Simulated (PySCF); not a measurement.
**M06-2X/STO-6G run of NClO (nitrosyl chloride)**

What is the vertical ionisation energy of NClO (nitrosyl chloride) at M06-2X/STO-6G? Input form: a Python script.

The calculation is run with PySCF 2.14.0.

19 further runs of the same task are left out: 8 that didn't finish, 11 set aside as unsound or not needed.

### Step 1. Starting point

NClO has 3 atoms, charge 0, and is taken as a singlet. As SMILES, `O=NCl`. The coordinates come from a GFN2-xTB relaxation.

Bond lengths: O1–N2 1.163 Å, N2–Cl3 1.793 Å. Angles: O1–N2–Cl3 115.6°.

### Step 2. A single-point energy at M06-2X/STO-6G

Contents of input.xyz:

```xyz
3
ClNO
O      0.995450    -0.326040     0.512650
N      0.005860    -0.551390    -0.056070
Cl    -1.001310     0.877440    -0.456580
```

Contents of input.py:

```python
# nitrosyl chloride
from pyscf import gto, dft

system = gto.M(
    atom='input.xyz',
    spin=0,
    max_memory=1860,
    basis='sto-6g',
    verbose=4,
)

mf = dft.RKS(system)
mf.xc = 'm06-2x'
mf.grids.level = 5
mf.conv_tol = 1e-10
mf.kernel()
if not mf.converged:
    mf = mf.newton().run(mf.mo_coeff, mf.mo_occ)

e_final = mf.e_tot
print(f'total energy: {e_final:.8f} hartree')
```

Run with:

```bash
$ OMP_NUM_THREADS=1 python input.py
```

Output:

```text
PySCF version 2.14.0

[INPUT] num. atoms = 3
[INPUT] num. electrons = 32
[INPUT] charge = 0
[INPUT] spin (= nelec alpha-beta = 2S) = 0
[INPUT] symmetry False subgroup None
[INPUT] Mole.unit = angstrom
[INPUT] Symbol           X                Y                Z      unit          X                Y                Z       unit  Magmom
[INPUT]  1 O      0.995450000000  -0.326040000000   0.512650000000 AA    1.881127870698  -0.616126305653   0.968768097758 Bohr   0.0
[INPUT]  2 N      0.005860000000  -0.551390000000  -0.056070000000 AA    0.011073795090  -1.041976087824  -0.105956943804 Bohr   0.0
[INPUT]  3 Cl    -1.001310000000   0.877440000000  -0.456580000000 AA   -1.892201665788   1.658121290738  -0.862811153954 Bohr   0.0

nuclear repulsion = 89.0885641129567
number of shells = 11
number of NR pGTOs = 114
number of NR cGTOs = 19
basis = sto-6g
ecp = {}

******** <class 'pyscf.dft.rks.RKS'> ********
method = RKS
initial guess = minao
damping factor = 0
level_shift factor = 0
DIIS = <class 'pyscf.scf.diis.CDIIS'>
diis_start_cycle = 1
diis_space = 8
diis_damp = 0
SCF conv_tol = 1e-10
SCF conv_tol_grad = None
SCF max_cycles = 50
direct_scf = True
direct_scf_tol = 1e-13
XC library pyscf.dft.libxc version 7.0.0
    S. Lehtola, C. Steigemann, M. J.T. Oliveira, and M. A.L. Marques.,  SoftwareX 7, 1–5 (2018)
XC functionals = m06-2x
    Y. Zhao and D. G. Truhlar.,  Theor. Chem. Acc. 120, 215 (2008)
    Y. Zhao and D. G. Truhlar.,  Theor. Chem. Acc. 120, 215 (2008)
radial grids:
    Treutler-Ahlrichs [JCP 102, 346 (1995); DOI:10.1063/1.469408] (M4) radial grids

becke partition: Becke, JCP 88, 2547 (1988); DOI:10.1063/1.454033
pruning grids: <function nwchem_prune>
grids dens level: 5
symmetrized grids: False
atomic radii adjust function: <function treutler_atomic_radii_adjust>
small_rho_cutoff = 0
Set gradient conv threshold to 1e-05
Initial guess from minao.
tot grids = 128144
init E= -588.10229178864
  HOMO = -0.27061330059849  LUMO = -0.0689922318605422  gap/eV = 5.48639
cycle= 1 E= -587.791609166317  delta_E= 0.311  |g|= 0.566  |ddm|=  2.8
  HOMO = -0.263630099592005  LUMO = -0.0831166764448719  gap/eV = 4.91202
cycle= 2 E= -587.746683519919  delta_E= 0.0449  |g|= 0.753  |ddm|=  1.6
  HOMO = -0.280937991502191  LUMO = -0.0202693997677619  gap/eV = 7.09315
cycle= 3 E= -587.906155152162  delta_E= -0.159  |g|= 0.081  |ddm|= 0.795
  HOMO = -0.278668103367539  LUMO = 0.00748140209328696  gap/eV = 7.78652
cycle= 4 E= -587.908981651508  delta_E= -0.00283  |g|= 0.0263  |ddm|= 0.198
  HOMO = -0.281786048472167  LUMO = 0.00552710640497145  gap/eV = 7.81819
cycle= 5 E= -587.909316868256  delta_E= -0.000335  |g|= 0.00409  |ddm|= 0.0601
  HOMO = -0.282134781630522  LUMO = 0.00612056286965401  gap/eV = 7.84383
cycle= 6 E= -587.909342645621  delta_E= -2.58e-05  |g|= 0.000316  |ddm|= 0.0264
  HOMO = -0.282129567888227  LUMO = 0.00613665253388052  gap/eV = 7.84412
cycle= 7 E= -587.909342856149  delta_E= -2.11e-07  |g|= 5.31e-05  |ddm|= 0.00251
  HOMO = -0.282130928224908  LUMO = 0.00614209177889835  gap/eV = 7.84431
cycle= 8 E= -587.909342857782  delta_E= -1.63e-09  |g|= 3.54e-06  |ddm|= 0.000139
  HOMO = -0.282130450540273  LUMO = 0.0061411822470776  gap/eV = 7.84427
cycle= 9 E= -587.909342857801  delta_E= -1.88e-11  |g|= 5.08e-07  |ddm|= 2.22e-05
  HOMO = -0.282130456270225  LUMO = 0.00614111618309299  gap/eV = 7.84427
Extra cycle  E= -587.909342857802  delta_E= -5.68e-13  |g|= 5.76e-07  |ddm|= 1.4e-06
converged SCF energy = -587.909342857802
total energy: -587.90934286 hartree
```

It took 3.6 s on 1 thread of AMD EPYC 7R43 (Zen 3), shared host; peak memory 0.19 GiB.

### Step 3. The doublet cation at the same level

Contents of calc.py:

```python
from pyscf import gto, dft

mol = gto.M(
    atom='O 0.995450 -0.326040 0.512650; N 0.005860 -0.551390 -0.056070; Cl -1.001310 0.877440 -0.456580',
    max_memory=1860,
    spin=1,
    charge=1,
    basis='sto-6g',
    verbose=4,
)

myscf = dft.UKS(mol, xc='m06-2x')
myscf.conv_tol = 1e-10
myscf.grids.level = 5
myscf.kernel()
if not myscf.converged:
    myscf = myscf.newton().run(myscf.mo_coeff, myscf.mo_occ)

e_final = myscf.e_tot
print('Final energy', e_final)
```

Run with:

```bash
$ OMP_NUM_THREADS=1 python calc.py
```

Output:

```text
PySCF version 2.14.0

[INPUT] num. atoms = 3
[INPUT] num. electrons = 31
[INPUT] charge = 1
[INPUT] spin (= nelec alpha-beta = 2S) = 1
[INPUT] symmetry False subgroup None
[INPUT] Mole.unit = angstrom
[INPUT] Symbol           X                Y                Z      unit          X                Y                Z       unit  Magmom
[INPUT]  1 O      0.995450000000  -0.326040000000   0.512650000000 AA    1.881127870698  -0.616126305653   0.968768097758 Bohr   0.0
[INPUT]  2 N      0.005860000000  -0.551390000000  -0.056070000000 AA    0.011073795090  -1.041976087824  -0.105956943804 Bohr   0.0
[INPUT]  3 Cl    -1.001310000000   0.877440000000  -0.456580000000 AA   -1.892201665788   1.658121290738  -0.862811153954 Bohr   0.0

nuclear repulsion = 89.0885641129567
number of shells = 11
number of NR pGTOs = 114
number of NR cGTOs = 19
basis = sto-6g
ecp = {}

******** <class 'pyscf.dft.uks.UKS'> ********
method = UKS
initial guess = minao
damping factor = 0
level_shift factor = 0
DIIS = <class 'pyscf.scf.diis.CDIIS'>
diis_start_cycle = 1
diis_space = 8
diis_damp = 0
SCF conv_tol = 1e-10
SCF conv_tol_grad = None
SCF max_cycles = 50
direct_scf = True
direct_scf_tol = 1e-13
number electrons alpha = 16  beta = 15
XC library pyscf.dft.libxc version 7.0.0
    S. Lehtola, C. Steigemann, M. J.T. Oliveira, and M. A.L. Marques.,  SoftwareX 7, 1–5 (2018)
XC functionals = m06-2x
    Y. Zhao and D. G. Truhlar.,  Theor. Chem. Acc. 120, 215 (2008)
    Y. Zhao and D. G. Truhlar.,  Theor. Chem. Acc. 120, 215 (2008)
radial grids:
    Treutler-Ahlrichs [JCP 102, 346 (1995); DOI:10.1063/1.469408] (M4) radial grids

becke partition: Becke, JCP 88, 2547 (1988); DOI:10.1063/1.454033
pruning grids: <function nwchem_prune>
grids dens level: 5
symmetrized grids: False
atomic radii adjust function: <function treutler_atomic_radii_adjust>
small_rho_cutoff = 0
Set gradient conv threshold to 1e-05
tot grids = 128144
init E= -588.10229178864
[... the frontier-level lines of each cycle are left out ...]


cycle= 1 E= -587.337263475776  delta_E= 0.765  |g|= 0.493  |ddm|= 1.99
cycle= 2 E= -587.033271813744  delta_E= 0.304  |g|= 0.806  |ddm|= 1.86
cycle= 3 E= -587.517699343639  delta_E= -0.484  |g|= 0.155  |ddm|= 1.26
cycle= 4 E= -587.528584800136  delta_E= -0.0109  |g|= 0.0756  |ddm|= 0.303
cycle= 5 E= -587.533447367754  delta_E= -0.00486  |g|= 0.0118  |ddm|= 0.14
cycle= 6 E= -587.533722375402  delta_E= -0.000275  |g|= 0.0022  |ddm|= 0.0522
cycle= 7 E= -587.533746054953  delta_E= -2.37e-05  |g|= 0.000881  |ddm|= 0.0181
cycle= 8 E= -587.533750941035  delta_E= -4.89e-06  |g|= 0.000418  |ddm|= 0.00787
cycle= 9 E= -587.533752676369  delta_E= -1.74e-06  |g|= 0.000194  |ddm|= 0.0062
cycle= 10 E= -587.533752998912  delta_E= -3.23e-07  |g|= 6.06e-05  |ddm|= 0.00308
cycle= 11 E= -587.533753035357  delta_E= -3.64e-08  |g|= 3.18e-05  |ddm|= 0.000909
cycle= 12 E= -587.533753046595  delta_E= -1.12e-08  |g|= 1.74e-05  |ddm|= 0.000512
cycle= 13 E= -587.533753049382  delta_E= -2.79e-09  |g|= 8.94e-06  |ddm|= 0.000251
cycle= 14 E= -587.533753050048  delta_E= -6.66e-10  |g|= 4.67e-06  |ddm|= 0.000139
cycle= 15 E= -587.533753050142  delta_E= -9.46e-11  |g|= 7.5e-07  |ddm|= 6.45e-05
Extra cycle  E= -587.533753050142  delta_E= -2.27e-13  |g|= 1.02e-06  |ddm|= 2.72e-06
converged SCF energy = -587.533753050142  <S^2> = 0.76516207  2S+1 = 2.015105
Final energy -587.5337530501424
```

It took 8.4 s on 1 thread of AMD EPYC 7R43 (Zen 3), shared host; peak memory 0.2 GiB.

### Step 4. Summary of results

Level: M06-2X/STO-6G.

```
                                          quantity          value
                        singlet NClO: total energy  -587.90934 Eh
                       singlet NClO: dipole moment         1.42 D
                         singlet NClO: HOMO energy       -7.68 eV
                         singlet NClO: LUMO energy        0.17 eV
                       singlet NClO: HOMO–LUMO gap        7.84 eV
                      doublet cation: total energy  -587.53375 Eh
doublet cation: HOMO energy (highest over α and β)      -18.57 eV
 doublet cation: LUMO energy (lowest over α and β)      -12.79 eV
                              doublet cation: ⟨S²⟩          0.765
vertical ionisation energy (to the doublet cation)      10.220 eV
```

In words: Removing an electron at fixed nuclei costs 10.22 eV (236 kcal/mol). −ε(HOMO) before ionisation, 7.68 eV, is 2.54 eV below this ionisation energy. In a minimal basis such a difference can be off by several eV, whatever the method. Mulliken charges (singlet NClO) run from -0.12 on Cl3 to +0.12 on N2; they depend strongly on the basis.
